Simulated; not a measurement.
# C₂HCl₂F: reading failed and doubtful runs

Aim: try 3 inputs for C₂HCl₂F as typed, read how each ends, and find what has to change.

Method: the settings change from run to run; program: unnamed code, Gaussian basis.

**1. The geometry**

The geometry comes from an earlier relaxation with PBE0-D4 in a triple-zeta def2 set; it is a stationary point.

SMILES `FC=C(Cl)Cl`, 6 atoms, charge 0, spin multiplicity 1.

Atoms are counted from 1 here; the program's logs count them from 0.

Bond lengths: F1–C2 1.325 Å, C2–C3 1.326 Å, C2–H6 1.082 Å, C3–Cl4 1.703 Å, C3–Cl5 1.711 Å. Angles: F1–C2–C3 121.8°, F1–C2–H6 114.8°, C3–C2–H6 123.4°, C2–C3–Cl4 122.7°, C2–C3–Cl5 120.1°, Cl4–C3–Cl5 117.1°.

Geometry (Å):

| atom | x (Å) | y (Å) | z (Å) |
| --- | --- | --- | --- |
| F1 | 0.3698 | -1.4535 | 1.0166 |
| C2 | 0.3352 | -0.1837 | 0.6391 |
| C3 | -0.2495 | 0.1939 | -0.4899 |
| Cl4 | -1.0027 | -0.9071 | -1.5493 |
| Cl5 | -0.2696 | 1.8451 | -0.9367 |
| H6 | 0.8168 | 0.5053 | 1.3201 |

**2. Try 1**

File in.yaml:

```yaml
crystal:
  periodic: [false, false, false]
  atoms:
    - {symbol: F, position_ang: [0.369818, -1.453511, 1.016624]}
    - {symbol: C, position_ang: [0.335196, -0.183694, 0.639137]}
    - {symbol: C, position_ang: [-0.249498, 0.193870, -0.489926]}
    - {symbol: Cl, position_ang: [-1.002742, -0.907113, -1.549257]}
    - {symbol: Xx, position_ang: [-0.269601, 1.845147, -0.936707]}
    - {symbol: H, position_ang: [0.816836, 0.505301, 1.320128]}
basis:
  gaussian: {orbitals: def2-TZVPP}
hamiltonian: {xc: {name: PBE}, dispersion: d3bj}
output: {forces: true}
```

On the command line:

```
$ dft run in.yaml --threads 4 --pin off --events-out ev --progress --plain --max-ram 10444MiB
```

Output:

```text
Error: YAML parse error: error: line 8 column 16: `Xx` is not an element symbol (H … Og, case-exact)
  --> <input>:8:16
   |
 6 |     - {symbol: C, position_ang: [-0.249498, 0.193870, -0.489926]}
 7 |     - {symbol: Cl, position_ang: [-1.002742, -0.907113, -1.549257]}
 8 |     - {symbol: Xx, position_ang: [-0.269601, 1.845147, -0.936707]}
   |                ^ `Xx` is not an element symbol (H … Og, case-exact)
 9 |     - {symbol: H, position_ang: [0.816836, 0.505301, 1.320128]}
10 | basis:
   |
```

It took 0.05 s on 4 threads of Arm Neoverse V2, shared host.

What is wrong: Refused before any calculation. An element symbol is wrong. Fix: correct the symbol.

**3. Try 2**

File in.yaml:

```yaml
crystal:
  periodic: [false, false, false]
  atoms:
    - {symbol: F, position_ang: [0.369818, -1.453511, 1.016624]}
    - {symbol: Xx, position_ang: [0.335196, -0.183694, 0.639137]}
    - {symbol: C, position_ang: [-0.249498, 0.193870, -0.489926]}
    - {symbol: Cl, position_ang: [-1.002742, -0.907113, -1.549257]}
    - {symbol: Cl, position_ang: [-0.269601, 1.845147, -0.936707]}
    - {symbol: H, position_ang: [0.816836, 0.505301, 1.320128]}
basis:
  gaussian: {orbitals: pcseg-2}
hamiltonian: {xc: {name: B3LYP5}, pseudopotentials: {relativity: none}}
output: {forces: true}
```

Launched as before.

Output:

```text
Error: YAML parse error: error: line 5 column 16: `Xx` is not an element symbol (H … Og, case-exact)
 --> <input>:5:16
  |
3 |   atoms:
4 |     - {symbol: F, position_ang: [0.369818, -1.453511, 1.016624]}
5 |     - {symbol: Xx, position_ang: [0.335196, -0.183694, 0.639137]}
  |                ^ `Xx` is not an element symbol (H … Og, case-exact)
6 |     - {symbol: C, position_ang: [-0.249498, 0.193870, -0.489926]}
7 |     - {symbol: Cl, position_ang: [-1.002742, -0.907113, -1.549257]}
  |
```

Run time: 0.05 s. Hardware: 4 threads of Arm Neoverse V2, shared host.

Diagnosis: Refused before any calculation. An element symbol is wrong. To mend it, correct the symbol.

**4. Try 3**

File in.yaml:

```yaml
crystal:
  periodic: [false, false, false]
  atoms:
    - {symbol: F, position_ang: [0.369818, -1.453511, 1.016624]}
    - {symbol: C, position_ang: [0.335196, -0.183694, 0.639137]}
    - {symbol: C, position_ang: [-0.249498, 0.193870, -0.489926]}
    - {symbol: Cl, position_ang: [-1.002742, -0.907113, -1.549257]}
    - {symbol: Cl, position_ang: [-0.269601, 1.845147, -0.936707]}
    - {symbol: H, position_ang: [0.816836, 0.505301, 1.320128]}
basis:
  gaussian: {orbitals: aug-cc-pVTZ}
magnetization: {spin_polarized: true, initial_magnetization: 0}
hamiltonian: {xc: {name: HF}, dispersion: d4}
```

Launched as before.

Output:

```text
Functional definition: HF
  name "HF"
  cite "Fock, Z. Phys. 61, 126 (1930) doi:10.1007/BF01340294"
  parent pbe
  exchange = exact_x
  correlation = 0
1640 factors; their error is unknown
mean field evaluation 1: about -29789.3452 eV, gradient 1.8e1 eV
mean field evaluation 2: about -29790.7421 eV, gradient 9.7e0 eV
mean field evaluation 4: about -29791.1300 eV, gradient 7.2e-1 eV
mean field evaluation 8: about -29791.1349 eV, gradient 1.1e-1 eV
mean field evaluation 16: about -29789.6027 eV, gradient 1.8e1 eV
mean field evaluation 32: about -29790.6780 eV, gradient 5.5e0 eV
mean field evaluation 64: about -29788.7209 eV, gradient 9.5e0 eV
mean field -29791.39299181 eV, -1094.8134991176 hartree, gradient 8.9e-6 eV, S^2 0.019143; 1 other end points of the search recorded, 0 dependent functions left out
reference -29791.39299181 eV, -1094.8134991176 hartree; 28, 28 occupied and 233, 233 virtual orbitals, 1640 factors
Total energy: -29791.97199733 eV, -1094.8347771779 hartree
```

Run time: 18 s. Hardware: 4 threads of Arm Neoverse V2, shared host; peak memory 1.4 GiB.

The program accepted this input and the run converged.

**5. How the tries ended**

| try | level | ended | cause | time |
| --- | --- | --- | --- | --- |
| 1 | PBE/def2-TZVPP | refused | an element symbol is wrong | 0.05 s |
| 2 | B3LYP5/pcseg-2 | refused | an element symbol is wrong | 0.05 s |
| 3 | HF/aug-cc-pVTZ | converged |  | 18 s |

In words: 2 refused, 1 converged. A refusal costs next to no computing time.
